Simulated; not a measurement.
# PH4− (quintet): inputs that go wrong

2 inputs are run for PH4− (quintet) as typed; the log has to tell whether the result can be used and what must change.

Method: the settings change from run to run; program: unnamed code, Gaussian basis.

24 further runs of the same task are left out: 4 for a known fault of the program, 7 that didn't finish, 13 set aside as unsound or not needed.

## Step 1: What is computed

The geometry is a PBE0/def2-TZVPD stationary point (not a proven minimum) of the parent state, kept for this charge and spin.

5 atoms, charge -1, spin multiplicity 5.

Atoms are counted from 1 here; the program's logs count them from 0.

Bond lengths: P1–H2 1.511 Å, P1–H3 1.454 Å, P1–H4 1.454 Å, P1–H5 1.511 Å. Angles: H2–P1–H3 93.2°, H2–P1–H4 93.2°, H2–P1–H5 169.3°, H3–P1–H4 107.1°, H3–P1–H5 93.2°, H4–P1–H5 93.2°.

As a file:

```xyz
5
H4P
P     0.04162    0.00000    0.00000
H     0.18232    0.00000   -1.50474
H    -0.82184    1.16939    0.00000
H    -0.82184   -1.16939    0.00000
H     0.18232    0.00000    1.50474
```

## Step 2: Try 1

Contents of in.yaml:

```yaml
crystal:
  periodic: [false, false, false]
  atoms:
    - {symbol: P, position_ang: [0.041622, 0.000000, 0.000000]}
    - {symbol: H, position_ang: [0.182325, 0.000000, -1.504740]}
    - {symbol: H, position_ang: [-0.821841, 1.169392, 0.000000]}
    - {symbol: H, position_ang: [-0.821841, -1.169392, 0.000000]}
    - {symbol: H, position_ang: [0.182325, 0.000000, 1.504740]}
basis:
  gaussian: {orbitals: aug-cc-pVDZ}
total_charge: -1
magnetization: {spin_polarized: false, initial_magnetization: 4}
correlation: {method: fic_mrcisd_q, electrons: valence, active_space: {window: {electrons: 6, orbitals: 6}, places: [1, 2]}}
scf: {lower_state_search: off}
```

Started as:

```console
dft run in.yaml --threads 1 --pin off --events-out ev --progress --plain --max-ram 2393MiB
```

The program printed:

```text
Error: invalid value for `correlation.active_space`: name one of window, places and ras
```

Wall time 0.03 s (1 thread of Arm Neoverse V1, shared host).

Diagnosis: The run was refused. The active space is defined twice. To mend it, keep one definition.

## Step 3: Try 2

Contents of in.yaml:

```yaml
crystal:
  periodic: [false, false, false]
  atoms:
    - {symbol: P, position_ang: [0.041622, 0.000000, 0.000000]}
    - {symbol: H, position_ang: [0.182325, 0.000000, -1.504740]}
    - {symbol: H, position_ang: [-0.821841, 1.169392, 0.000000]}
    - {symbol: H, position_ang: [-0.821841, -1.169392, 0.000000]}
    - {symbol: H, position_ang: [0.182325, 0.000000, 1.504740]}
basis:
  gaussian: {orbitals: aug-cc-pVTZ, fitting: {mean_field: def2-universal-jkfit}}
total_charge: -1
magnetization: {spin_polarized: false, initial_magnetization: 4}
correlation: {method: ccsdtq, electrons: all}
output: {forces: true}
```

Launched as before.

The program printed:

```text
Functional definition: HF
  name "HF"
  cite "Fock, Z. Phys. 61, 126 (1930) doi:10.1007/BF01340294"
  parent pbe
  exchange = exact_x
  correlation = 0
200 factors; integrals over basis functions are off by at most 1.3e0 eV
mean field evaluation 1: about -9318.1319 eV, gradient 3.0e1 eV
mean field evaluation 2: about -9322.5027 eV, gradient 2.2e1 eV
mean field evaluation 4: about -9324.9852 eV, gradient 2.0e0 eV
mean field evaluation 8: about -9325.0717 eV, gradient 8.5e-2 eV
mean field evaluation 16: about -9325.0720 eV, gradient 1.2e-5 eV
mean field evaluation 32: about -9325.0796 eV, gradient 2.9e-6 eV
mean field evaluation 64: about -9324.6980 eV, gradient 4.3e-1 eV
mean field evaluation 96: about -9325.0738 eV, gradient 4.4e-1 eV
mean field evaluation 128: about -9324.9696 eV, gradient 4.3e-2 eV
mean field evaluation 160: about -9324.9969 eV, gradient 4.2e-3 eV
mean field evaluation 192: about -9324.3952 eV, gradient 4.8e0 eV
mean field evaluation 224: about -9324.1258 eV, gradient 2.2e0 eV
mean field evaluation 256: about -9324.1734 eV, gradient 2.3e-1 eV
mean field evaluation 288: about -9324.0902 eV, gradient 3.6e0 eV
mean field evaluation 320: about -9322.9523 eV, gradient 1.1e-1 eV
mean field evaluation 352: about -9322.7334 eV, gradient 1.1e-2 eV
mean field evaluation 384: about -9322.8984 eV, gradient 1.2e0 eV
mean field evaluation 416: about -9322.4493 eV, gradient 1.4e0 eV
mean field evaluation 448: about -9324.9694 eV, gradient 2.4e-1 eV
mean field evaluation 480: about -9325.0720 eV, gradient 5.3e-6 eV
mean field -9325.07962450 eV, -342.6903554344 hartree, gradient 2.9e-6 eV, S^2 6.000000; 27 other end points of the search recorded, 0 dependent functions left out
mean field evaluation 512: about -9325.3985 eV, gradient 1.7e-1 eV
mean field evaluation 544: about -9324.6243 eV, gradient 3.7e0 eV
determinant -9325.07962450 eV, -342.6903554344 hartree, with singles and doubles -9332.48242520 eV, -342.9624033422 hartree
determinant -9325.07198554 eV, -342.6900747079 hartree, with singles and doubles -9332.51718264 eV, -342.9636806545 hartree
determinant -9324.99685768 eV, -342.6873138098 hartree, with singles and doubles -9332.43043684 eV, -342.9604928054 hartree
determinant -9324.96980340 eV, -342.6863195835 hartree, with singles and doubles -9332.76640717 eV, -342.9728394871 hartree
determinant -9324.69995550 eV, -342.6764028560 hartree, with singles and doubles -9332.15392152 eV, -342.9503310548 hartree
determinant -9324.18401552 eV, -342.6574424115 hartree, with singles and doubles -9331.78582021 eV, -342.9368035811 hartree
determinant -9323.70736184 eV, -342.6399257117 hartree, with singles and doubles -9331.36730449 eV, -342.9214234120 hartree
determinant -9323.69702621 eV, -342.6395458845 hartree, with singles and doubles -9331.47251698 eV, -342.9252898996 hartree
determinant -9323.58578794 eV, -342.6354579534 hartree, with singles and doubles -9330.80955427 eV, -342.9009264694 hartree
determinant -9322.73336778 eV, -342.6041320901 hartree, with singles and doubles -9330.43196273 eV, -342.8870502362 hartree
determinant -9322.52087990 eV, -342.5963233048 hartree, with singles and doubles -9329.74090948 eV, -342.8616544980 hartree
determinant -9322.35507621 eV, -342.5902301313 hartree, with singles and doubles -9329.72096446 eV, -342.8609215318 hartree
determinant -9325.07962450 eV, -342.6903554344 hartree, with singles and doubles -9332.39856978 eV, -342.9593217123 hartree
determinant -9325.07198554 eV, -342.6900747079 hartree, with singles and doubles -9332.42816720 eV, -342.9604093974 hartree
Error: SIGTERM received: run cancelled behind 554 evaluations of the mean field
```

It took 97 s on 1 thread of Arm Neoverse V1, shared host.

What is wrong: The run was cut at its time limit. The job is too large for the time given. Cure: a smaller basis or space, or a lower level; a longer limit helps only where the log shows it near its end.

## Step 4: How the runs ended

| try | level | ended | cause | time |
| --- | --- | --- | --- | --- |
| 1 | MRCISD+Q(6,6)/aug-cc-pVDZ | refused | the active space is defined twice | 0.03 s |
| 2 | CCSDTQ on ROHF/aug-cc-pVTZ | cut at its time limit | the job is too large for the time given | 97 s |

1 refused, 1 cut at its time limit.
